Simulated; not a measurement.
In plane-wave PAW r²SCAN, ZnTe in the zinc blende structure (F-43m) relaxes to a = 6.115 Å. Zn has 4 nearest neighbours from 2.65 Å (tetrahedral); Te has 4 nearest neighbours from 2.65 Å (tetrahedral). Against the elements it lies at -0.57 eV/atom, with no fitted shifts.

It is gapped at this level: 1.78 eV (direct). The valence maximum lies at Γ and the conduction minimum at Γ.

Measured, for comparison: gap (eV) 2.43 [direct; static lattice; as given in Anna Miglio, Véronique Brousseau-Couture, Emile Godbout et al., npj Computational Materials (2020), arXiv:2011.12765] against 1.78 (no spin–orbit coupling); a (Å) 6.104 [room temperature; as given in Martin Albrecht, Beate Paulus, Hermann Stoll, Physical review. B, Condensed matter (1997), arXiv:cond-mat/9706128] against 6.115; ΔH_f (eV/atom) -0.61 [room temperature; 298 K; as given in Yubo Zhang, Daniil A. Kitchaev, Julia Yang et al., npj Computational Materials (2018), doi:10.1038/s41524-018-0065-z] against -0.57. The calculation is for a static lattice.

Symmetry was held in the r²SCAN relaxation. The references are the lowest solids computed at this level, not always the standard phases. Scalar-relativistic: spin–orbit coupling is off unless named, which matters more the heavier the elements.

Potentials: the earlier of the program's two PAW sets. The files were generated under PBE; for other functionals the program regenerates the frozen cores, and for LDA and PBEsol the local potential too.
